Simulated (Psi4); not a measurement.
# r2SCAN/aug-cc-pVTZ run of H2O (water)

Aim: the vertical singlet–triplet gap of H2O (water) at r2SCAN/aug-cc-pVTZ, from 2 runs. 

Program for the calculation: Psi4 1.11.

1 further run of the same task is left out (it didn't finish).

**What was measured.**

NIST CCCBDB quotes, for the gas: dipole moment 1.85 D.

How close the calculation comes is told below.

## 1. The structure to begin with

H2O has 3 atoms, charge 0, and is taken as a singlet. SMILES: `O`. Geometry: relaxed at PBE0-D4/def2-TZVP.

Bond lengths: O1–H2 0.960 Å, O1–H3 0.960 Å. Angles: H2–O1–H3 105.1°.

## 2. Energy and gradient at r2SCAN/aug-cc-pVTZ

File job.json:

```json
{
 "schema_name": "qcschema_input",
 "schema_version": 1,
 "molecule": {
  "schema_name": "qcschema_molecule",
  "schema_version": 2,
  "symbols": ["O", "H", "H"],
  "geometry": [-0.5720201, 0.37832317, -0.26569549, 0.88155724, 1.03632581, 0.59583065, -0.30953714, -1.41464898, -0.33013515],
  "molecular_charge": 0,
  "molecular_multiplicity": 1,
  "fix_symmetry": "c1"
 },
 "driver": "gradient",
 "model": {
  "method": "r2scan",
  "basis": "aug-cc-pVTZ"
 },
 "keywords": {
  "puream": true,
  "e_convergence": 1e-09,
  "d_convergence": 1e-08,
  "scf_type": "pk",
  "dft_radial_points": 99,
  "dft_spherical_points": 590,
  "scf_properties": ["MAYER_INDICES", "DIPOLE", "MULLIKEN_CHARGES"]
 }
}
```

Command:

```sh
psi4 --qcschema job.json -n 1 --memory 1600MB
```

stdout:

```text
[...]
  Running in c1 symmetry.
[...]
  Nuclear repulsion =    9.171300737834468
[...]
  Multiplicity = 1
[...]
  Nalpha       = 5
  Nbeta        = 5
[...]
    Number of basis functions: 92
[...]
   @RKS iter   1:   -76.23154124176007   -1.72278e-01   8.17657e-03 ADIIS/DIIS
[...]
   @RKS iter   9:   -76.42267352578637   -1.30740e-12   1.47891e-09 DIIS
[...]
    Orbital Energies [Eh]
    ---------------------
    Doubly Occupied:
       1A    -18.960953     2A     -0.980109     3A     -0.501065
       4A     -0.356928     5A     -0.279727
[...]
  @RKS Final Energy:   -76.42267352578637
   => Energetics <=
    Nuclear Repulsion Energy =              9.1713007378344678
    One-Electron Energy =                -123.0091355219985019
    Two-Electron Energy =                  46.7053399220832972
    DFT Exchange-Correlation Energy =      -9.2901786637056301
    Empirical Dispersion Energy =           0.0000000000000000
    VV10 Nonlocal Energy =                  0.0000000000000000
    Total Energy =                        -76.4226735257863652
[...]
 Multipole Moments:
 ------------------------------------------------------------------------------------
     Multipole            Electronic (a.u.)      Nuclear  (a.u.)        Total (a.u.)
 ------------------------------------------------------------------------------------
 L = 1.  Multiply by 2.5417464519 to convert [e a0] to [Debye]
 Dipole X            :         -0.2150223            0.8318109            0.6167887
 Dipole Y            :          0.1298665           -0.5024246           -0.3725581
 Dipole Z            :          0.0000000           -0.0000000            0.0000000
 Magnitude           :                                                    0.7205746
[...]
  Mulliken Charges: (a.u.)
   Center  Symbol    Alpha    Beta     Spin     Total
       1     O     4.17933  4.17933  0.00000 -0.35866
       2     H     0.41032  0.41032  0.00000  0.17935
       3     H     0.41034  0.41034  0.00000  0.17931
   Total alpha =  5.00000, Total beta =  5.00000, Total charge = -0.00000
  Mayer Bond Indices:
[...]
  -Total Gradient:
     Atom            X                  Y                   Z
    ------   -----------------  -----------------  -----------------
       1        0.002755009555    -0.001703639917    -0.000000000000
       2       -0.001720030568     0.000311543063     0.000000000000
       3       -0.001080889952     0.001419843298     0.000000000000
[...]
```

The result, in JSON:

```text
{
 "driver": "gradient",
 "model": {
  "method": "r2scan",
  "basis": "aug-cc-pVTZ"
 },
 "success": true,
 "return_result": [0.0027550095545332276, -0.0017036399168425531, -1.9550010291358253e-14, -0.0017200305676774996, 0.00031154306283737165, 4.824896871464816e-16, -0.0010808899523969406, 0.001419843298038015, 1.5751011048018434e-15],
 "properties": {
  "calcinfo_nbasis": 92,
  "calcinfo_nmo": 92,
  "calcinfo_nalpha": 5,
  "calcinfo_nbeta": 5,
  "calcinfo_natom": 3,
  "nuclear_repulsion_energy": 9.171300737834468,
  "return_energy": -76.42267352578637,
  "return_gradient": [0.0027550095545332276, -0.0017036399168425531, -1.9550010291358253e-14, -0.0017200305676774996, 0.00031154306283737165, 4.824896871464816e-16, -0.0010808899523969406, 0.001419843298038015, 1.5751011048018434e-15],
  "scf_one_electron_energy": -123.0091355219985,
  "scf_two_electron_energy": 46.7053399220833,
  "scf_xc_energy": -9.29017866370563,
  "scf_dipole_moment": [0.6167886751530314, -0.37255809937966555, 1.6636058475291695e-15],
  "scf_total_energy": -76.42267352578637,
  "scf_total_gradient": [0.0027550095545332276, -0.0017036399168425531, -1.9550010291358253e-14, -0.0017200305676774996, 0.00031154306283737165, 4.824896871464816e-16, -0.0010808899523969406, 0.001419843298038015, 1.5751011048018434e-15],
  "scf_iterations": 9
 }
}
```

Run time: 13 s. Hardware: 1 thread of Intel Xeon 6975P-C (Granite Rapids), shared host; peak memory 0.94 GiB.

## 3. The triplet at the same level

File run.py:

```python
import psi4

psi4.set_memory(1600000000)
psi4.set_num_threads(1)
psi4.core.set_output_file('h2o.out', False)

geom = psi4.geometry("""
0 3
O     -0.302700     0.200200    -0.140600
H      0.466500     0.548400     0.315300
H     -0.163800    -0.748600    -0.174700
symmetry c1
""")

options = {'basis': 'aug-cc-pVTZ', 'reference': 'uks', 'puream': True, 'e_convergence': 1e-09, 'd_convergence': 1e-08, 'scf_type': 'pk', 'dft_radial_points': 99, 'dft_spherical_points': 590, 'maxiter': 100}
psi4.set_options(options)

e, wfn = psi4.gradient("r2scan", return_wfn=True)
print('gradient / Eh bohr^-1')
print(e.np.round(6))
print(f'energy = {wfn.energy():.10f} Eh')
```

Command:

```sh
python run.py
```

h2o.out:

```text
[...]
  Running in c1 symmetry.
[...]
  Nuclear repulsion =    9.171300754468179
[...]
  Multiplicity = 3
[...]
  Nalpha       = 6
  Nbeta        = 4
[...]
    Number of basis functions: 92
[...]
   @UKS iter   1:   -76.13694233358868   -7.76790e-02   3.25802e-03 ADIIS/DIIS
[...]
   @UKS iter   9:   -76.16650675531704   -7.02016e-12   5.44288e-09 DIIS
[...]
   @S^2 Observed:                2.003421405E+00
[...]
    Orbital Energies [Eh]
    ---------------------
    Alpha Occupied:
       1A    -19.213884     2A     -1.207823     3A     -0.681176
       4A     -0.564862     5A     -0.556048     6A     -0.115026
    Alpha Virtual:
       7A     -0.042097     8A      0.026791     9A      0.028716
      10A      0.049197    11A      0.052992    12A      0.105976
      13A      0.116789    14A      0.134003    15A      0.165406
      16A      0.172845    17A      0.270409    18A      0.274763
      19A      0.276382    20A      0.427354    21A      0.453336
      22A      0.510052    23A      0.517405    24A      0.524985
      25A      0.630286    26A      0.631200    27A      0.653436
[...]
  @UKS Final Energy:   -76.16650675531704
   => Energetics <=
    Nuclear Repulsion Energy =              9.1713007544681791
    One-Electron Energy =                -120.9388174958568101
    Two-Electron Energy =                  44.7478963844214803
    DFT Exchange-Correlation Energy =      -9.1468863983498974
    Empirical Dispersion Energy =           0.0000000000000000
    VV10 Nonlocal Energy =                  0.0000000000000000
    Total Energy =                        -76.1665067553170445
[...]
 Multipole Moments:
 ------------------------------------------------------------------------------------
     Multipole            Electronic (a.u.)      Nuclear  (a.u.)        Total (a.u.)
 ------------------------------------------------------------------------------------
 L = 1.  Multiply by 2.5417464519 to convert [e a0] to [Debye]
 Dipole X            :         -1.2748789            0.8318109           -0.4430680
 Dipole Y            :          0.7698987           -0.5024246            0.2674741
 Dipole Z            :         -0.0000000            0.0000000           -0.0000000
 Magnitude           :                                                    0.5175439
[...]
  -Total Gradient:
     Atom            X                  Y                   Z
    ------   -----------------  -----------------  -----------------
       1        0.087608863876    -0.052941211853    -0.000000000000
       2       -0.080852720134    -0.034958448666     0.000000000000
       3       -0.006682783622     0.087855358810    -0.000000000000
[...]
```

Standard output:

```text
gradient / Eh bohr^-1
[[ 0.087609 -0.052941 -0.      ]
 [-0.080853 -0.034958  0.      ]
 [-0.006683  0.087855 -0.      ]]
energy = -76.1665067553 Eh
```

Run time: 19 s. Hardware: 1 thread of Intel Xeon 6975P-C (Granite Rapids), shared host; peak memory 0.94 GiB.

## 4. Outcome

Level: r2SCAN/aug-cc-pVTZ.

```
                                        quantity         value
                           singlet: total energy  -76.42267 Eh
                          singlet: dipole moment        1.83 D
                            singlet: HOMO energy      -7.61 eV
                            singlet: LUMO energy      -0.22 eV
                          singlet: HOMO–LUMO gap       7.39 eV
               singlet: largest force on an atom    0.167 eV/Å
                           triplet: total energy  -76.16651 Eh
                          triplet: dipole moment        1.32 D
     triplet: HOMO energy (highest over α and β)      -3.13 eV
                                   triplet: ⟨S²⟩         2.003
               triplet: largest force on an atom    5.264 eV/Å
vertical energy of the triplet above the singlet      6.971 eV
```

In words: At this shape the triplet lies 6.97 eV (161 kcal/mol) above the singlet. At r2SCAN/aug-cc-pVTZ: The measured dipole moment is 1.85 D (NIST CCCBDB); the computed value is 0.02 D (1.0 %) too low.
